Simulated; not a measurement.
**SiH2O (singlet): PBE, r2SCAN, B97M-V, PBE0, B3LYP, BHLYP, wB97M-V over vertical spin and charge gaps and displaced geometries, cc-pVDZ**

Aim: run SiH2O (singlet) with these functionals over vertical spin and charge gaps and displaced geometries, and hold them against the top wave-function level at the same points.

Method: cc-pVDZ, all electrons in the functionals; program: unnamed code, Gaussian basis.

Plan: PBE, r2SCAN, B97M-V, PBE0, B3LYP, BHLYP, wB97M-V, at charge 0, singlet; charge 0, triplet; charge 1, doublet; displaced geometry v1; displaced geometry v2 (not every functional at every point).

26 further runs of the same task are left out: 10 for a known fault of the program, 9 that didn't finish, 7 set aside as unsound or not needed.

## 1. The system

The geometry is a PBE0/def2-TZVP stationary point (not a proven minimum).

4 atoms, charge 0, spin multiplicity 1.

Atoms are counted from 1 here; the program's logs count them from 0.

Bond lengths: Si1–O2 1.657 Å, Si1–H3 1.532 Å, O2–H4 0.961 Å. Angles: O2–Si1–H3 94.4°, Si1–O2–H4 114.2°.

No dispersion term is added; B97M-V, wB97M-V hold VV10 nonlocal correlation. B3LYP takes the VWN-RPA correlation.

The geometry shown and the zero of energy belong to the point charge 0, singlet. The yardstick, UCCSD(T), and other wave-function levels (R restricted, U unrestricted, valence and pair active spaces) come from earlier runs.

## 2. PBE, charge 0, singlet

The input, in.yaml:

```yaml
crystal:
  periodic: [false, false, false]
  atoms:
    - {symbol: Si, position_ang: [0.000000, -0.118572, 0.606157]}
    - {symbol: O, position_ang: [0.000000, 0.162082, -1.027349]}
    - {symbol: H, position_ang: [0.000000, 1.366569, 0.980666]}
    - {symbol: H, position_ang: [0.000000, -0.635437, -1.563283]}
basis:
  gaussian: {orbitals: cc-pVDZ}
magnetization: {spin_polarized: true, initial_magnetization: 0}
hamiltonian: {xc: {name: PBE}}
output: {orbitals: {seedname: orbitals}}
```

On the command line:

```bash
$ dft run in.yaml --threads 1 --pin off --events-out ev --progress --plain --max-ram 2393MiB
```

What it wrote (excerpt; [...] marks lines left out):

```text
Functional definition: PBE
  name "PBE"
  cite "Perdew, Burke & Ernzerhof, Phys. Rev. Lett. 77, 3865 (1996) doi:10.1103/PhysRevLett.77.3865"
  parent pbe
[...]
489 factors; their error is unknown
[...]
mean field -9950.26395624 eV, -365.6654558607 hartree, gradient 6.0e-6 eV, S^2 0.000000; 1 other end points of the search recorded, 0 dependent functions left out
reference -9950.26398202 eV, -365.6654568079 hartree; 12, 12 occupied and 30, 30 virtual orbitals, 489 factors
Total energy: -9950.26398202 eV, -365.6654568079 hartree
```

Run time: 1.1 s. Hardware: 1 thread of Arm Neoverse V1, shared host.

From the report: ⟨S²⟩ of the determinant 0.000 (pure singlet: 0.00).

## 3. PBE, charge 0, triplet

in.yaml: that of step 2 with these lines changed.

```diff
@@ -9,3 +9,3 @@
   gaussian: {orbitals: cc-pVDZ}
-magnetization: {spin_polarized: true, initial_magnetization: 0}
+magnetization: {spin_polarized: true, initial_magnetization: 2}
 hamiltonian: {xc: {name: PBE}}
```

The command is unchanged.

What it wrote (excerpt; [...] marks lines left out):

```text
Functional definition: PBE
  name "PBE"
  cite "Perdew, Burke & Ernzerhof, Phys. Rev. Lett. 77, 3865 (1996) doi:10.1103/PhysRevLett.77.3865"
  parent pbe
[...]
489 factors; their error is unknown
[...]
mean field -9948.41635667 eV, -365.5975578289 hartree, gradient 3.7e-5 eV, S^2 2.001803; 0 other end points of the search recorded, 0 dependent functions left out
reference -9948.41638354 eV, -365.5975588164 hartree; 13, 11 occupied and 29, 31 virtual orbitals, 489 factors
Total energy: -9948.41638354 eV, -365.5975588164 hartree
```

Run time: 0.99 s. Hardware: 1 thread of Arm Neoverse V1, shared host.

From the report: ⟨S²⟩ of the determinant 2.002 (pure triplet: 2.00).

From charge 0, singlet: +1.848 eV.

## 4. PBE, charge 1, doublet

in.yaml: that of step 3 with these lines changed.

```diff
@@ -9,3 +9,4 @@
   gaussian: {orbitals: cc-pVDZ}
-magnetization: {spin_polarized: true, initial_magnetization: 2}
+total_charge: 1
+magnetization: {spin_polarized: true, initial_magnetization: 1}
 hamiltonian: {xc: {name: PBE}}
```

The command is unchanged.

What it wrote (excerpt; [...] marks lines left out):

```text
Functional definition: PBE
  name "PBE"
  cite "Perdew, Burke & Ernzerhof, Phys. Rev. Lett. 77, 3865 (1996) doi:10.1103/PhysRevLett.77.3865"
  parent pbe
[...]
489 factors; their error is unknown
[...]
mean field -9941.52786420 eV, -365.3444103999 hartree, gradient 2.1e-5 eV, S^2 0.753921; 0 other end points of the search recorded, 0 dependent functions left out
reference -9941.52789086 eV, -365.3444113795 hartree; 12, 11 occupied and 30, 31 virtual orbitals, 489 factors
Total energy: -9941.52789086 eV, -365.3444113795 hartree
```

Run time: 0.91 s. Hardware: 1 thread of Arm Neoverse V1, shared host.

From the report: ⟨S²⟩ of the determinant 0.754 (pure doublet: 0.75).

From charge 0, singlet: +8.736 eV.

## 5. PBE, displaced geometry v1

The input, in.yaml:

```yaml
crystal:
  periodic: [false, false, false]
  atoms:
    - {symbol: Si, position_ang: [0.000475, -0.113484, 0.611727]}
    - {symbol: O, position_ang: [-0.000358, 0.151028, -1.032932]}
    - {symbol: H, position_ang: [0.047606, 1.414825, 0.932470]}
    - {symbol: H, position_ang: [-0.055171, -0.649996, -1.581677]}
basis:
  gaussian: {orbitals: cc-pVDZ}
magnetization: {spin_polarized: true, initial_magnetization: 0}
hamiltonian: {xc: {name: PBE}}
output: {orbitals: {seedname: orbitals}}
```

Same command.

What it wrote (excerpt; [...] marks lines left out):

```text
Functional definition: PBE
  name "PBE"
  cite "Perdew, Burke & Ernzerhof, Phys. Rev. Lett. 77, 3865 (1996) doi:10.1103/PhysRevLett.77.3865"
  parent pbe
[...]
489 factors; their error is unknown
[...]
mean field -9950.28538160 eV, -365.6662432280 hartree, gradient 2.3e-5 eV, S^2 0.000000; 1 other end points of the search recorded, 0 dependent functions left out
reference -9950.28540751 eV, -365.6662441801 hartree; 12, 12 occupied and 30, 30 virtual orbitals, 489 factors
Total energy: -9950.28540751 eV, -365.6662441801 hartree
```

Run time: 1 s. Hardware: 1 thread of Arm Neoverse V1, shared host.

From the report: ⟨S²⟩ of the determinant 0.000 (pure singlet: 0.00).

From charge 0, singlet: -0.021 eV.

## 6. PBE, displaced geometry v2

The input, in.yaml:

```yaml
crystal:
  periodic: [false, false, false]
  atoms:
    - {symbol: Si, position_ang: [0.059262, -0.119218, 0.601586]}
    - {symbol: O, position_ang: [-0.105612, 0.169810, -1.020327]}
    - {symbol: H, position_ang: [-0.028992, 1.341873, 0.979508]}
    - {symbol: H, position_ang: [0.054117, -0.715403, -1.546227]}
basis:
  gaussian: {orbitals: cc-pVDZ}
magnetization: {spin_polarized: true, initial_magnetization: 0}
hamiltonian: {xc: {name: PBE}}
output: {orbitals: {seedname: orbitals}}
```

Same command.

What it wrote (excerpt; [...] marks lines left out):

```text
Functional definition: PBE
  name "PBE"
  cite "Perdew, Burke & Ernzerhof, Phys. Rev. Lett. 77, 3865 (1996) doi:10.1103/PhysRevLett.77.3865"
  parent pbe
[...]
489 factors; their error is unknown
[...]
mean field -9950.16334280 eV, -365.6617583850 hartree, gradient 2.8e-5 eV, S^2 0.000000; 1 other end points of the search recorded, 0 dependent functions left out
reference -9950.16336916 eV, -365.6617593537 hartree; 12, 12 occupied and 30, 30 virtual orbitals, 489 factors
Total energy: -9950.16336916 eV, -365.6617593537 hartree
```

Wall time 1 s (1 thread of Arm Neoverse V1, shared host).

From the report: ⟨S²⟩ of the determinant 0.000 (pure singlet: 0.00).

From charge 0, singlet: +0.101 eV.

## 7. r2SCAN, charge 0, singlet

The input, in.yaml:

```yaml
crystal:
  periodic: [false, false, false]
  atoms:
    - {symbol: Si, position_ang: [0.000000, -0.118572, 0.606157]}
    - {symbol: O, position_ang: [0.000000, 0.162082, -1.027349]}
    - {symbol: H, position_ang: [0.000000, 1.366569, 0.980666]}
    - {symbol: H, position_ang: [0.000000, -0.635437, -1.563283]}
basis:
  gaussian: {orbitals: cc-pVDZ}
magnetization: {spin_polarized: true, initial_magnetization: 0}
hamiltonian: {xc: {name: r2SCAN}}
```

Same command.

What it wrote (excerpt; [...] marks lines left out):

```text
Functional definition: r2SCAN
  name "r2SCAN"
  cite "Furness, Kaplan, Ning, Perdew & Sun, J. Phys. Chem. Lett. 11, 8208 (2020) doi:10.1021/acs.jpclett.0c02405"
  cite "Furness, Kaplan, Ning, Perdew & Sun, J. Phys. Chem. Lett. 11, 9248 (2020) doi:10.1021/acs.jpclett.0c03077"
  parent r2scan
[...]
489 factors; their error is unknown
[...]
mean field -9954.70522065 eV, -365.8286693175 hartree, gradient 1.4e-5 eV, S^2 0.000000; 1 other end points of the search recorded, 0 dependent functions left out
reference -9954.70522909 eV, -365.8286696274 hartree; 12, 12 occupied and 30, 30 virtual orbitals, 489 factors
Total energy: -9954.70522909 eV, -365.8286696274 hartree
```

Run time: 2.7 s. Hardware: 1 thread of Arm Neoverse V1, shared host.

From the report: ⟨S²⟩ of the determinant 0.000 (pure singlet: 0.00).

## 8. r2SCAN, charge 0, triplet

in.yaml: that of step 7 with these lines changed.

```diff
@@ -9,3 +9,3 @@
   gaussian: {orbitals: cc-pVDZ}
-magnetization: {spin_polarized: true, initial_magnetization: 0}
+magnetization: {spin_polarized: true, initial_magnetization: 2}
 hamiltonian: {xc: {name: r2SCAN}}
```

Same command.

What it wrote (excerpt; [...] marks lines left out):

```text
Functional definition: r2SCAN
  name "r2SCAN"
  cite "Furness, Kaplan, Ning, Perdew & Sun, J. Phys. Chem. Lett. 11, 8208 (2020) doi:10.1021/acs.jpclett.0c02405"
  cite "Furness, Kaplan, Ning, Perdew & Sun, J. Phys. Chem. Lett. 11, 9248 (2020) doi:10.1021/acs.jpclett.0c03077"
  parent r2scan
[...]
489 factors; their error is unknown
[...]
mean field -9953.03981747 eV, -365.7674668795 hartree, gradient 4.5e-5 eV, S^2 2.004026; 0 other end points of the search recorded, 0 dependent functions left out
reference -9953.03982668 eV, -365.7674672177 hartree; 13, 11 occupied and 29, 31 virtual orbitals, 489 factors
Total energy: -9953.03982668 eV, -365.7674672177 hartree
```

Run time: 2.5 s. Hardware: 1 thread of Arm Neoverse V1, shared host.

From the report: ⟨S²⟩ of the determinant 2.004 (pure triplet: 2.00).

From charge 0, singlet: +1.665 eV.

## 9. r2SCAN, charge 1, doublet

in.yaml: that of step 8 with these lines changed.

```diff
@@ -9,3 +9,5 @@
   gaussian: {orbitals: cc-pVDZ}
-magnetization: {spin_polarized: true, initial_magnetization: 2}
+total_charge: 1
+magnetization: {spin_polarized: true, initial_magnetization: 1}
 hamiltonian: {xc: {name: r2SCAN}}
+output: {forces: true}
```

Same command.

What it wrote:

```text
Functional definition: r2SCAN
  name "r2SCAN"
  cite "Furness, Kaplan, Ning, Perdew & Sun, J. Phys. Chem. Lett. 11, 8208 (2020) doi:10.1021/acs.jpclett.0c02405"
  cite "Furness, Kaplan, Ning, Perdew & Sun, J. Phys. Chem. Lett. 11, 9248 (2020) doi:10.1021/acs.jpclett.0c03077"
  parent r2scan
  parameter k0 = 0.174
  parameter k1 = 0.065
  parameter a1 = 4.9479
  exchange = r2scan_x(k0 = k0, k1 = k1, a1 = a1)
  correlation = r2scan_c
489 factors; their error is unknown
mean field evaluation 1: about -9927.9470 eV, gradient 6.8e1 eV
mean field evaluation 2: about -9774.7644 eV, gradient 1.4e2 eV
mean field evaluation 4: about -9945.5596 eV, gradient 8.0e0 eV
mean field evaluation 8: about -9945.9464 eV, gradient 1.1e-1 eV
mean field evaluation 16: about -9945.9466 eV, gradient 3.1e-5 eV
mean field -9945.94655192 eV, -365.5067941782 hartree, gradient 3.1e-5 eV, S^2 0.758089; 0 other end points of the search recorded, 0 dependent functions left out
the calculation of the forces begins
reference -9945.94656094 eV, -365.5067945098 hartree; 12, 11 occupied and 30, 31 virtual orbitals, 489 factors
Total energy: -9945.94656094 eV, -365.5067945098 hartree
Atom 0 at     0.000000    -0.118572     0.606157 Å, force    -0.000000     1.373732    -1.049991 eV/Å
Atom 1 at     0.000000     0.162082    -1.027349 Å, force    -0.000000    -0.577465     1.525457 eV/Å
Atom 2 at     0.000000     1.366569     0.980666 Å, force     0.000000    -0.241211     0.690928 eV/Å
Atom 3 at     0.000000    -0.635437    -1.563283 Å, force     0.000000    -0.555056    -1.166394 eV/Å
Dipole moment:    -0.000000    -0.358947     0.381864 e Å
```

Run time: 2.7 s. Hardware: 1 thread of Arm Neoverse V1, shared host.

From the report: ⟨S²⟩ of the determinant 0.758 (pure doublet: 0.75).

From charge 0, singlet: +8.759 eV.

## 10. r2SCAN, displaced geometry v1

The input, in.yaml:

```yaml
crystal:
  periodic: [false, false, false]
  atoms:
    - {symbol: Si, position_ang: [0.000475, -0.113484, 0.611727]}
    - {symbol: O, position_ang: [-0.000358, 0.151028, -1.032932]}
    - {symbol: H, position_ang: [0.047606, 1.414825, 0.932470]}
    - {symbol: H, position_ang: [-0.055171, -0.649996, -1.581677]}
basis:
  gaussian: {orbitals: cc-pVDZ}
magnetization: {spin_polarized: true, initial_magnetization: 0}
hamiltonian: {xc: {name: r2SCAN}}
```

Same command.

What it wrote (excerpt; [...] marks lines left out):

```text
Functional definition: r2SCAN
  name "r2SCAN"
  cite "Furness, Kaplan, Ning, Perdew & Sun, J. Phys. Chem. Lett. 11, 8208 (2020) doi:10.1021/acs.jpclett.0c02405"
  cite "Furness, Kaplan, Ning, Perdew & Sun, J. Phys. Chem. Lett. 11, 9248 (2020) doi:10.1021/acs.jpclett.0c03077"
  parent r2scan
[...]
489 factors; their error is unknown
[...]
mean field -9954.71185057 eV, -365.8289129623 hartree, gradient 1.2e-5 eV, S^2 0.000000; 1 other end points of the search recorded, 0 dependent functions left out
reference -9954.71185905 eV, -365.8289132739 hartree; 12, 12 occupied and 30, 30 virtual orbitals, 489 factors
Total energy: -9954.71185905 eV, -365.8289132739 hartree
```

It took 2.6 s on 1 thread of Arm Neoverse V1, shared host.

From the report: ⟨S²⟩ of the determinant 0.000 (pure singlet: 0.00).

From charge 0, singlet: -0.007 eV.

## 11. r2SCAN, displaced geometry v2

The input, in.yaml:

```yaml
crystal:
  periodic: [false, false, false]
  atoms:
    - {symbol: Si, position_ang: [0.059262, -0.119218, 0.601586]}
    - {symbol: O, position_ang: [-0.105612, 0.169810, -1.020327]}
    - {symbol: H, position_ang: [-0.028992, 1.341873, 0.979508]}
    - {symbol: H, position_ang: [0.054117, -0.715403, -1.546227]}
basis:
  gaussian: {orbitals: cc-pVDZ}
magnetization: {spin_polarized: true, initial_magnetization: 0}
hamiltonian: {xc: {name: r2SCAN}}
output: {forces: true}
```

The command is unchanged.

What it wrote (excerpt; [...] marks lines left out):

```text
Functional definition: r2SCAN
  name "r2SCAN"
  cite "Furness, Kaplan, Ning, Perdew & Sun, J. Phys. Chem. Lett. 11, 8208 (2020) doi:10.1021/acs.jpclett.0c02405"
  cite "Furness, Kaplan, Ning, Perdew & Sun, J. Phys. Chem. Lett. 11, 9248 (2020) doi:10.1021/acs.jpclett.0c03077"
  parent r2scan
[...]
489 factors; their error is unknown
[...]
Total energy: -9954.57344316 eV, -365.8238265839 hartree
Atom 0 at     0.059262    -0.119218     0.601586 Å, force     0.233391    -0.684461     1.301679 eV/Å
Atom 1 at    -0.105612     0.169810    -1.020327 Å, force     0.486777    -2.229418    -2.786944 eV/Å
Atom 2 at    -0.028992     1.341873     0.979508 Å, force    -0.126504     0.514863     0.169575 eV/Å
Atom 3 at     0.054117    -0.715403    -1.546227 Å, force    -0.593664     2.399016     1.315691 eV/Å
Dipole moment:     0.037427    -0.222464    -0.179081 e Å
```

It took 3 s on 1 thread of Arm Neoverse V1, shared host.

From the report: ⟨S²⟩ of the determinant 0.000 (pure singlet: 0.00).

From charge 0, singlet: +0.132 eV.

## 12. B97M-V, charge 0, singlet

The input, in.yaml:

```yaml
crystal:
  periodic: [false, false, false]
  atoms:
    - {symbol: Si, position_ang: [0.000000, -0.118572, 0.606157]}
    - {symbol: O, position_ang: [0.000000, 0.162082, -1.027349]}
    - {symbol: H, position_ang: [0.000000, 1.366569, 0.980666]}
    - {symbol: H, position_ang: [0.000000, -0.635437, -1.563283]}
basis:
  gaussian: {orbitals: cc-pVDZ}
magnetization: {spin_polarized: true, initial_magnetization: 0}
hamiltonian: {xc: {name: B97M-V}}
```

The command is unchanged.

What it wrote (excerpt; [...] marks lines left out):

```text
Functional definition: B97M-V
  name "B97M-V"
  cite "Mardirossian & Head-Gordon, J. Chem. Phys. 142, 074111 (2015) doi:10.1063/1.4907719"
  cite "Becke, J. Chem. Phys. 107, 8554 (1997) doi:10.1063/1.475007"
  cite "Vydrov & Van Voorhis, J. Chem. Phys. 133, 244103 (2010) doi:10.1063/1.3521275"
  # Of w^i u^j: cxij and so on, Table III.
[...]
  gx(w, u) = cx00 + cx01*u + cx02*u^2 + (cx10 + cx11*u)*w
[...]
  gos(w, u) = cos00 + cos01*u + cos03*u^3 + cos10*w + cos32*w^3*u^2
[...]
      + integral(e_c_pw_mod_opposite_spin*gos(b97_w_opposite, b97_u_opposite)) + vv10(b, c)
489 factors; their error is unknown
[...]
mean field -9953.91492919 eV, -365.7996266420 hartree, gradient 1.3e-5 eV, S^2 0.000000; 1 other end points of the search recorded, 0 dependent functions left out
reference -9953.91496674 eV, -365.7996280217 hartree; 12, 12 occupied and 30, 30 virtual orbitals, 489 factors
Total energy: -9953.91496674 eV, -365.7996280217 hartree
```

It took 4.5 s on 1 thread of Arm Neoverse V1, shared host.

From the report: ⟨S²⟩ of the determinant 0.000 (pure singlet: 0.00).

## 13. B97M-V, charge 0, triplet

in.yaml: that of step 12 with these lines changed.

```diff
@@ -9,3 +9,3 @@
   gaussian: {orbitals: cc-pVDZ}
-magnetization: {spin_polarized: true, initial_magnetization: 0}
+magnetization: {spin_polarized: true, initial_magnetization: 2}
 hamiltonian: {xc: {name: B97M-V}}
```

The command is unchanged.

What it wrote (excerpt; [...] marks lines left out):

```text
Functional definition: B97M-V
  name "B97M-V"
  cite "Mardirossian & Head-Gordon, J. Chem. Phys. 142, 074111 (2015) doi:10.1063/1.4907719"
  cite "Becke, J. Chem. Phys. 107, 8554 (1997) doi:10.1063/1.475007"
  cite "Vydrov & Van Voorhis, J. Chem. Phys. 133, 244103 (2010) doi:10.1063/1.3521275"
  # Of w^i u^j: cxij and so on, Table III.
[...]
  gx(w, u) = cx00 + cx01*u + cx02*u^2 + (cx10 + cx11*u)*w
[...]
  gos(w, u) = cos00 + cos01*u + cos03*u^3 + cos10*w + cos32*w^3*u^2
[...]
      + integral(e_c_pw_mod_opposite_spin*gos(b97_w_opposite, b97_u_opposite)) + vv10(b, c)
489 factors; their error is unknown
[...]
mean field -9951.90498652 eV, -365.7257626111 hartree, gradient 3.3e-5 eV, S^2 2.002542; 0 other end points of the search recorded, 0 dependent functions left out
reference -9951.90502641 eV, -365.7257640769 hartree; 13, 11 occupied and 29, 31 virtual orbitals, 489 factors
Total energy: -9951.90502641 eV, -365.7257640769 hartree
```

It took 3.9 s on 1 thread of Arm Neoverse V1, shared host.

From the report: ⟨S²⟩ of the determinant 2.003 (pure triplet: 2.00).

From charge 0, singlet: +2.010 eV.

## 14. B97M-V, displaced geometry v1

The input, in.yaml:

```yaml
crystal:
  periodic: [false, false, false]
  atoms:
    - {symbol: Si, position_ang: [0.000475, -0.113484, 0.611727]}
    - {symbol: O, position_ang: [-0.000358, 0.151028, -1.032932]}
    - {symbol: H, position_ang: [0.047606, 1.414825, 0.932470]}
    - {symbol: H, position_ang: [-0.055171, -0.649996, -1.581677]}
basis:
  gaussian: {orbitals: cc-pVDZ}
magnetization: {spin_polarized: true, initial_magnetization: 0}
hamiltonian: {xc: {name: B97M-V}}
```

Same command.

What it wrote (excerpt; [...] marks lines left out):

```text
Functional definition: B97M-V
  name "B97M-V"
  cite "Mardirossian & Head-Gordon, J. Chem. Phys. 142, 074111 (2015) doi:10.1063/1.4907719"
  cite "Becke, J. Chem. Phys. 107, 8554 (1997) doi:10.1063/1.475007"
  cite "Vydrov & Van Voorhis, J. Chem. Phys. 133, 244103 (2010) doi:10.1063/1.3521275"
  # Of w^i u^j: cxij and so on, Table III.
[...]
  gx(w, u) = cx00 + cx01*u + cx02*u^2 + (cx10 + cx11*u)*w
[...]
  gos(w, u) = cos00 + cos01*u + cos03*u^3 + cos10*w + cos32*w^3*u^2
[...]
      + integral(e_c_pw_mod_opposite_spin*gos(b97_w_opposite, b97_u_opposite)) + vv10(b, c)
489 factors; their error is unknown
[...]
mean field -9953.92084979 eV, -365.7998442199 hartree, gradient 1.0e-5 eV, S^2 0.000000; 1 other end points of the search recorded, 0 dependent functions left out
reference -9953.92088736 eV, -365.7998456006 hartree; 12, 12 occupied and 30, 30 virtual orbitals, 489 factors
Total energy: -9953.92088736 eV, -365.7998456006 hartree
```

Wall time 4.6 s (1 thread of Arm Neoverse V1, shared host).

From the report: ⟨S²⟩ of the determinant 0.000 (pure singlet: 0.00).

From charge 0, singlet: -0.006 eV.

(Continued in part 2 of 3.)
